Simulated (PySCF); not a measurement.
# COS: core binding energies at several levels of theory, part 4 of 4

PySCF 2.14.0. Atoms count from 0. The steps go on from the part before.

### 15 X-ray photoelectron lines: SCAN, non-relativistic

What the job is given:

```
{"job": {"kind": "xps", "x2c": false}, "charge": 0, "multiplicity": 1}
O     -1.145608     0.327298     0.127064
C     -0.009980     0.109479     0.117709
S      1.525395    -0.185618     0.105104
```

With the program's defaults for keys left out, this is: delta-SCF UKS SCAN, pcX-2 on the ionised atom, pcseg-1 elsewhere, non-relativistic.

The log of the run:

```text
ground state, core basis on atom 0 (O), 77 functions
  cycle   1  E = -511.45066121  |g| = 6.53e-01
  cycle   2  E = -510.79704367  |g| = 1.92e+00
  cycle   3  E = -511.49552523  |g| = 3.01e-01
  cycle   4  E = -511.51592527  |g| = 1.63e-01
  cycle   5  E = -511.52378894  |g| = 2.31e-02
  cycle   6  E = -511.52393432  |g| = 5.38e-03
  cycle   7  E = -511.52394223  |g| = 1.59e-03
  cycle   8  E = -511.52394346  |g| = 1.54e-04
  E(ground) = -511.53935851 Eh
hole in O 1s of atom 0
  cycle   1  E = -490.84787425  |g| = 2.22e+00
  cycle   2  E = -489.21883942  |g| = 2.57e+00
  cycle   3  E = -490.88044000  |g| = 1.03e+00
  cycle   4  E = -491.17898700  |g| = 9.17e-01
  cycle   5  E = -491.67083019  |g| = 1.15e-01
  cycle   6  E = -491.67588830  |g| = 4.55e-02
  cycle   7  E = -491.67653641  |g| = 1.91e-02
  cycle   8  E = -491.67672976  |g| = 3.99e-03
  cycle   9  E = -491.67673993  |g| = 1.16e-03
  cycle  10  E = -491.67674115  |g| = 4.23e-04
  E(ion) = -491.69532440 Eh   <S^2> = 0.7678   hole on atom = 1.000   binding energy = 539.984 eV
ground state, core basis on atom 1 (C), 77 functions
  cycle   1  E = -511.50061136  |g| = 1.00e-01
  cycle   2  E = -511.48737880  |g| = 2.61e-01
  cycle   3  E = -511.50200487  |g| = 3.00e-02
  cycle   4  E = -511.50210772  |g| = 2.54e-02
  cycle   5  E = -511.50228873  |g| = 2.00e-03
  cycle   6  E = -511.50228973  |g| = 2.23e-04
  E(ground) = -511.52154019 Eh
hole in C 1s of atom 1
  cycle   1  E = -500.09601372  |g| = 1.50e+00
  cycle   2  E = -497.83562808  |g| = 2.39e+00
  cycle   3  E = -499.31977575  |g| = 1.47e+00
  cycle   4  E = -500.41984129  |g| = 7.47e-01
  cycle   5  E = -500.64034395  |g| = 1.23e-01
  cycle   6  E = -500.64083120  |g| = 1.07e-01
  cycle   7  E = -500.64771109  |g| = 2.00e-02
  cycle   8  E = -500.64788901  |g| = 6.70e-03
  cycle   9  E = -500.64792241  |g| = 1.69e-03
  cycle  10  E = -500.64792562  |g| = 2.41e-03
  cycle  11  E = -500.64792902  |g| = 1.28e-03
  cycle  12  E = -500.64793113  |g| = 1.40e-04
  E(ion) = -500.66833611 Eh   <S^2> = 0.7970   hole on atom = 1.000   binding energy = 295.331 eV
ground state, core basis on atom 2 (S), 88 functions
  cycle   1  E = -511.52462051  |g| = 5.98e-02
  cycle   2  E = -511.52179282  |g| = 1.11e-01
  cycle   3  E = -511.52499344  |g| = 2.94e-02
  cycle   4  E = -511.52517441  |g| = 1.85e-02
  cycle   5  E = -511.52524158  |g| = 1.57e-03
  cycle   6  E = -511.52524312  |g| = 1.37e-04
  E(ground) = -511.53065560 Eh
hole in S 1s of atom 2
  cycle   1  E = -419.54400467  |g| = 5.03e+00
  cycle   2  E = -419.49478049  |g| = 2.34e+00
  cycle   3  E = -417.80488766  |g| = 2.30e+00
  cycle   4  E = -420.62007263  |g| = 4.52e-01
  cycle   5  E = -420.49517688  |g| = 7.65e-01
  cycle   6  E = -420.72407903  |g| = 4.49e-02
  cycle   7  E = -420.72490422  |g| = 1.47e-02
  cycle   8  E = -420.72498665  |g| = 3.54e-03
  cycle   9  E = -420.72499254  |g| = 8.29e-04
  cycle  10  E = -420.72499328  |g| = 3.34e-04
  E(ion) = -420.72277729 Eh   <S^2> = 0.7516   hole on atom = 1.000   binding energy = 2471.008 eV
hole in S 2p of atom 2
  cycle   1  E = -504.80299150  |g| = 1.51e+00
  cycle   2  E = -504.37705870  |g| = 1.53e+00
  cycle   3  E = -504.65279261  |g| = 1.10e+00
  cycle   4  E = -505.21710122  |g| = 6.84e-02
  cycle   5  E = -505.21761399  |g| = 2.50e-02
  cycle   6  E = -505.21754211  |g| = 2.63e-02
  cycle   7  E = -505.21788367  |g| = 3.26e-03
  cycle   8  E = -505.21789020  |g| = 9.53e-04
  cycle   9  E = -505.21788988  |g| = 4.94e-04
  E(ion) = -505.23037775 Eh   <S^2> = 0.7532   hole on atom = 1.001   binding energy = 171.439 eV
  2p3/2 = 170.881 eV   2p1/2 = 172.101 eV
```

It took 3.6 s on 1 thread of Arm Neoverse V1, shared host; peak memory 0.34 GiB.

Binding energies by hole, beside the orbital energy of the ground state; the difference holds orbital relaxation and, for a density functional, its self-interaction error:

| hole | stands for | environment | ΔSCF (eV; 2p as the shell's mean) | −ε (eV) | ⟨S²⟩ | measured (eV) |
| --- | --- | --- | --- | --- | --- | --- |
| O1s on O0 | O0 | carbonyl oxygen | 539.98 | 518.7 | 0.768 | 540.30 |
| C1s on C1 | C1 | central carbon of a heterocumulene | 295.33 | 278.0 | 0.797 | 295.20 |
| S1s on S2 | S2 | thione sulfur | 2471.01 | 2408.6 | 0.752 | 2478.70 |
| S2p on S2 | S2 | thione sulfur | 171.29 | 159.2 | 0.753 | – |

Measured: gas; Zheng, Zhang, Jin, Southworth, Cheng, Phys. Chem. Chem. Phys. 2022, 24, 13587; gas; Reference energies for non-relativistic core ionization potentials, arXiv:2604.05920.

With the spin-orbit splitting: S2 2p3/2 170.88, 2p1/2 172.10 eV. The table gives each 2p level as the mean over the whole 2p shell (two parts 2p3/2, one part 2p1/2), which differs a little from the single hole in the log.

### 16 What came out

This closing draws on all 4 parts.

| quantity | value |
| --- | --- |
| point group | Cinfv |
| rotational constants (main isotopes) | 6.09, 6.09 GHz |
| O1s binding energies, SCAN/pcX-2 | O0 540.37 eV |
| C1s binding energies, SCAN/pcX-2 | C1 295.43 eV |
| S1s binding energies, SCAN/pcX-2 | S2 2478.73 eV |
| S2p binding energies, SCAN/pcX-2 | S2 171.26 eV |
| O1s binding energies, r2SCAN/pcX-2 | O0 540.36 eV |
| C1s binding energies, r2SCAN/pcX-2 | C1 295.36 eV |
| S1s binding energies, r2SCAN/pcX-2 | S2 2478.28 eV |
| S2p binding energies, r2SCAN/pcX-2 | S2 171.31 eV |
| O1s binding energies, B3LYP/pcX-2 | O0 540.20 eV |
| C1s binding energies, B3LYP/pcX-2 | C1 295.65 eV |
| S1s binding energies, B3LYP/pcX-2 | S2 2476.63 eV |
| S2p binding energies, B3LYP/pcX-2 | S2 171.04 eV |
| O1s binding energies, PBE0/pcX-2 | O0 539.71 eV |
| C1s binding energies, PBE0/pcX-2 | C1 295.16 eV |
| S1s binding energies, PBE0/pcX-2 | S2 2475.95 eV |
| S2p binding energies, PBE0/pcX-2 | S2 170.82 eV |
| O1s binding energies, PBE/pcX-2 | O0 539.37 eV |
| C1s binding energies, PBE/pcX-2 | C1 294.27 eV |
| S1s binding energies, PBE/pcX-2 | S2 2474.57 eV |
| S2p binding energies, PBE/pcX-2 | S2 170.41 eV |
| O1s binding energies, TPSS/pcX-2 | O0 540.26 eV |
| C1s binding energies, TPSS/pcX-2 | C1 295.07 eV |
| S1s binding energies, TPSS/pcX-2 | S2 2477.12 eV |
| S2p binding energies, TPSS/pcX-2 | S2 170.40 eV |
| O1s binding energies, CAM-B3LYP/pcX-2 | O0 540.29 eV |
| C1s binding energies, CAM-B3LYP/pcX-2 | C1 295.86 eV |
| S1s binding energies, CAM-B3LYP/pcX-2 | S2 2477.11 eV |
| S2p binding energies, CAM-B3LYP/pcX-2 | S2 170.94 eV |
| O1s binding energies, SCAN/pcX-1 | O0 540.48 eV |
| C1s binding energies, SCAN/pcX-1 | C1 295.46 eV |
| S1s binding energies, SCAN/pcX-1 | S2 2478.85 eV |
| S2p binding energies, SCAN/pcX-1 | S2 171.48 eV |
| O1s binding energies, SCAN/cc-pCVTZ | O0 540.47 eV |
| C1s binding energies, SCAN/cc-pCVTZ | C1 295.48 eV |
| S1s binding energies, SCAN/cc-pCVTZ | S2 2477.73 eV |
| S2p binding energies, SCAN/cc-pCVTZ | S2 171.29 eV |
| O1s binding energies, SCAN/def2-TZVP | O0 540.98 eV |
| C1s binding energies, SCAN/def2-TZVP | C1 295.82 eV |
| S1s binding energies, SCAN/def2-TZVP | S2 2482.97 eV |
| S2p binding energies, SCAN/def2-TZVP | S2 171.76 eV |
| O1s binding energies, SCAN/unc-def2-TZVP | O0 540.39 eV |
| C1s binding energies, SCAN/unc-def2-TZVP | C1 295.44 eV |
| S1s binding energies, SCAN/unc-def2-TZVP | S2 2478.70 eV |
| S2p binding energies, SCAN/unc-def2-TZVP | S2 171.27 eV |
| O1s binding energies, SCAN/pcX-2, non-relativistic | O0 539.98 eV |
| C1s binding energies, SCAN/pcX-2, non-relativistic | C1 295.33 eV |
| S1s binding energies, SCAN/pcX-2, non-relativistic | S2 2471.01 eV |
| S2p binding energies, SCAN/pcX-2, non-relativistic | S2 171.29 eV |
| property runs in this session | 13, of which 1 failed and 0 gave unsound results |

Single values in the summary come from the first run of each kind that ended normally (SCAN/pcX-2), which need not be the best level. At SCAN/pcX-2, against 3 measured binding energies, the mean signed error is +0.11 eV. At r2SCAN/pcX-2, against 3 measured binding energies, the mean signed error is -0.07 eV. At PBE0/pcX-2, against 3 measured binding energies, the mean signed error is -1.13 eV. At PBE/pcX-2, against 3 measured binding energies, the mean signed error is -2.00 eV. At TPSS/pcX-2, against 3 measured binding energies, the mean signed error is -0.58 eV. At CAM-B3LYP/pcX-2, against 3 measured binding energies, the mean signed error is -0.31 eV. At SCAN/pcX-1, against 3 measured binding energies, the mean signed error is +0.20 eV. At SCAN/cc-pCVTZ, against 3 measured binding energies, the mean signed error is -0.17 eV. At SCAN/def2-TZVP, against 3 measured binding energies, the mean signed error is +1.86 eV.
